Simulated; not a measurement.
**The cluster PbCl₂+ (doublet): single points with varied inputs**

How do the results and run time of the cluster PbCl₂+ (doublet) respond when the settings are drawn wide?

Method: the settings change from run to run; program: unnamed code, Gaussian basis.

## (1) The geometry

The structure was relaxed beforehand with PBE0-D4 in a triple-zeta def2 set. Pb takes a core potential in def2 sets; no spin-orbit term is included.

3 atoms, charge 1, spin multiplicity 2.

Atoms are counted from 1 here; the program's logs count them from 0.

Bond lengths: Pb1–Cl2 2.536 Å, Pb1–Cl3 2.536 Å. Angles: Cl2–Pb1–Cl3 63.1°.

## (2) B97M-V/def2-SVP

Set apart from the defaults: multiplicity 4, restricted open-shell orbitals, atoms shaken by 0.03 Å, a point charge of 2.00 e beside it.

The input, in.yaml:

```yaml
crystal:
  periodic: [false, false, false]
  atoms:
    - {symbol: Pb, position_ang: [0.058008, -0.250459, 1.415324]}
    - {symbol: Cl, position_ang: [-0.693227, 1.167304, -0.433014]}
    - {symbol: Cl, position_ang: [0.625130, -1.016286, -0.969806]}
basis:
  gaussian: {orbitals: def2-SVP, point_charges: [{charge: 2.00, position_ang: [4.432, -0.844, -0.003]}]}
total_charge: 1
magnetization: {spin_polarized: false, initial_magnetization: 3}
hamiltonian: {xc: {name: B97M-V}}
```

Launch:

```bash
dft run in.yaml --threads 4 --pin off --events-out ev --progress --plain --max-ram 3916MiB
```

Log, cut to the lines that bear on the results:

```text
Functional definition: B97M-V
  name "B97M-V"
  cite "Mardirossian & Head-Gordon, J. Chem. Phys. 142, 074111 (2015) doi:10.1063/1.4907719"
  cite "Becke, J. Chem. Phys. 107, 8554 (1997) doi:10.1063/1.475007"
  cite "Vydrov & Van Voorhis, J. Chem. Phys. 133, 244103 (2010) doi:10.1063/1.3521275"
  # Of w^i u^j: cxij and so on, Table III.
[...]
  gx(w, u) = cx00 + cx01*u + cx02*u^2 + (cx10 + cx11*u)*w
  gss(w, u) = css00 + css02*u^2 + css10*w + (css32*w^3 + css42*w^4)*u^2
  gos(w, u) = cos00 + cos01*u + cos03*u^3 + cos10*w + cos32*w^3*u^2
[...]
      + integral(e_c_pw_mod_opposite_spin*gos(b97_w_opposite, b97_u_opposite)) + vv10(b, c)
686 factors; their error is unknown
[...]
mean field -30262.50245856 eV, -1112.1264526910 hartree, gradient 3.5e-6 eV, S^2 3.750000; 21 other end points of the search recorded, 0 dependent functions left out
reference -30262.50250327 eV, -1112.1264543343 hartree; 29, 26 occupied and 33, 36 virtual orbitals, 686 factors
Total energy: -30262.50250327 eV, -1112.1264543343 hartree
```

It took 14 s on 4 threads of Arm Neoverse V2, shared host.

## (3) r2SCAN/def2-SVPD

Options: multiplicity 4.

The input, in.yaml:

```yaml
crystal:
  periodic: [false, false, false]
  atoms:
    - {symbol: Pb, position_ang: [0.077906, -0.265252, 1.413728]}
    - {symbol: Cl, position_ang: [-0.741802, 1.230842, -0.462085]}
    - {symbol: Cl, position_ang: [0.663886, -0.965591, -0.951653]}
basis:
  gaussian: {orbitals: def2-SVPD}
total_charge: 1
magnetization: {spin_polarized: true, initial_magnetization: 3}
hamiltonian: {xc: {name: r2SCAN}}
scf: {omitted_lower_state_checks: [starts]}
output: {forces: true}
```

The command is unchanged.

Log, cut to the lines that bear on the results:

```text
Functional definition: r2SCAN
  name "r2SCAN"
  cite "Furness, Kaplan, Ning, Perdew & Sun, J. Phys. Chem. Lett. 11, 8208 (2020) doi:10.1021/acs.jpclett.0c02405"
  cite "Furness, Kaplan, Ning, Perdew & Sun, J. Phys. Chem. Lett. 11, 9248 (2020) doi:10.1021/acs.jpclett.0c03077"
  parent r2scan
[...]
895 factors; their error is unknown
[...]
mean field -30276.10888713 eV, -1112.6264797183 hartree, gradient 3.2e-6 eV, S^2 3.758225; 0 other end points of the search recorded, 0 dependent functions left out
[...]
reference -30276.10892331 eV, -1112.6264810478 hartree; 29, 26 occupied and 57, 60 virtual orbitals, 895 factors
Total energy: -30276.10892331 eV, -1112.6264810478 hartree
Atom 0 at     0.077906    -0.265252     1.413728 Å, force     0.192547    -0.655552     3.493958 eV/Å
Atom 1 at    -0.741802     1.230842    -0.462085 Å, force    -0.454326     0.887245    -1.622277 eV/Å
Atom 2 at     0.663886    -0.965591    -0.951653 Å, force     0.261779    -0.231693    -1.871681 eV/Å
Dipole moment:    -0.015670     0.053350    -0.284343 e Å
Checks for a lower state left out: starts
```

It took 8 s on 4 threads of Arm Neoverse V2, shared host.

Largest force 3.560 eV/Å, ⟨S²⟩ 3.758.

## (4) revPBE0/def2-mTZVP

Set apart from the defaults: coordinates scaled by 0.96, D4 dispersion.

The input, in.yaml:

```yaml
crystal:
  periodic: [false, false, false]
  atoms:
    - {symbol: Pb, position_ang: [0.074790, -0.254642, 1.357178]}
    - {symbol: Cl, position_ang: [-0.712130, 1.181609, -0.443601]}
    - {symbol: Cl, position_ang: [0.637330, -0.926967, -0.913587]}
basis:
  gaussian: {orbitals: def2-mTZVP}
total_charge: 1
magnetization: {spin_polarized: true, initial_magnetization: 1}
hamiltonian: {xc: {name: revPBE0}, dispersion: d4}
```

Same command.

Log, cut to the lines that bear on the results:

```text
Functional definition: revPBE0
  name "revPBE0"
  cite "Zhang & Yang, Phys. Rev. Lett. 80, 890 (1998) doi:10.1103/PhysRevLett.80.890"
  cite "Adamo & Barone, J. Chem. Phys. 110, 6158 (1999) doi:10.1063/1.478522"
  cite "Perdew, Burke & Ernzerhof, Phys. Rev. Lett. 77, 3865 (1996) doi:10.1103/PhysRevLett.77.3865"
[...]
787 factors; integrals over basis functions are off by at most 4.0e-4 eV
[...]
mean field -30284.22583843 eV, -1112.9247721768 hartree, gradient 2.1e-5 eV, S^2 0.754497; 2 other end points of the search recorded, 0 dependent functions left out
reference -30284.22586926 eV, -1112.9247733096 hartree; 28, 27 occupied and 52, 53 virtual orbitals, 787 factors
Total energy: -30284.48110283 eV, -1112.9341529705 hartree
```

Run time: 2.6 s. Hardware: 4 threads of Arm Neoverse V2, shared host.

⟨S²⟩ 0.754.

## (5) r2SCAN0/def2-SVP

Set apart from the defaults: D3(BJ) dispersion, the search for lower states set to off.

The input, in.yaml:

```yaml
crystal:
  periodic: [false, false, false]
  atoms:
    - {symbol: Pb, position_ang: [0.077906, -0.265252, 1.413728]}
    - {symbol: Cl, position_ang: [-0.741802, 1.230842, -0.462085]}
    - {symbol: Cl, position_ang: [0.663886, -0.965591, -0.951653]}
basis:
  gaussian: {orbitals: def2-SVP}
total_charge: 1
magnetization: {spin_polarized: true, initial_magnetization: 1}
hamiltonian: {xc: {name: r2SCAN0}, dispersion: d3bj}
scf: {lower_state_search: off}
output: {forces: true}
```

Same command.

Log, cut to the lines that bear on the results:

```text
Warning: the engine holds no damping parameters fitted to this dispersion correction and functional, so the run takes those fitted to r2scan0 beside the three-body term, which d3bj leaves out (hamiltonian.dispersion, under Limitations)
Functional definition: r2SCAN0
  name "r2SCAN0"
  cite "Bursch, Neugebauer, Ehlert & Grimme, J. Chem. Phys. 156, 134105 (2022) doi:10.1063/5.0086040"
  cite "Furness, Kaplan, Ning, Perdew & Sun, J. Phys. Chem. Lett. 11, 8208 (2020) doi:10.1021/acs.jpclett.0c02405"
  cite "Furness, Kaplan, Ning, Perdew & Sun, J. Phys. Chem. Lett. 11, 9248 (2020) doi:10.1021/acs.jpclett.0c03077"
  parent r2scan
[...]
667 factors; integrals over basis functions are off by at most 1.6e-4 eV
[...]
mean field -30278.13195490 eV, -1112.7008260877 hartree, gradient 5.1e-6 eV, S^2 0.756476; 0 other end points of the search recorded, 0 dependent functions left out
[...]
reference -30278.13196321 eV, -1112.7008263928 hartree; 28, 27 occupied and 34, 35 virtual orbitals, 667 factors
Total energy: -30278.16349060 eV, -1112.7019850032 hartree
Atom 0 at     0.077906    -0.265252     1.413728 Å, force     0.034298    -0.116773     0.622376 eV/Å
Atom 1 at    -0.741802     1.230842    -0.462085 Å, force    -0.193933     0.334617    -0.249618 eV/Å
Atom 2 at     0.663886    -0.965591    -0.951653 Å, force     0.159635    -0.217844    -0.372758 eV/Å
Dipole moment:     0.037731    -0.128462     0.684674 e Å
Checks for a lower state left out: stability, starts, cluster_reference, orbital_swaps, neighbouring_geometries, increment
```

Run time: 1.8 s. Hardware: 4 threads of Arm Neoverse V2, shared host.

Largest force 0.634 eV/Å, ⟨S²⟩ 0.756.

## (6) The runs in one table

```csv
level,charge,multiplicity,geometry,functions,energy (eV),time
B97M-V/def2-SVP,1,4,"shaken, point charge",62,-30262.503,14 s
r2SCAN/def2-SVPD,1,4,relaxed,86,-30276.109,8 s
revPBE0/def2-mTZVP,1,2,scaled,80,-30284.481,2.6 s
r2SCAN0/def2-SVP,1,2,relaxed,62,-30278.163,1.8 s
```

## (7) Outcome

```
quantity                    value
    runs                        4
quickest  r2SCAN0/def2-SVP, 1.8 s
 slowest    B97M-V/def2-SVP, 14 s
```

In words: The runs differ in state or geometry as well as level, so their energies can't be set against each other. Run time spans a factor of 8, from r2SCAN0/def2-SVP to B97M-V/def2-SVP. The jobs differ in tasks and options as well as level. At the PBE0-D4/def2-TZVP geometry and in the same state, the sound runs without point charges leave forces up to 0.63 eV/Å (r2SCAN0/def2-SVP).
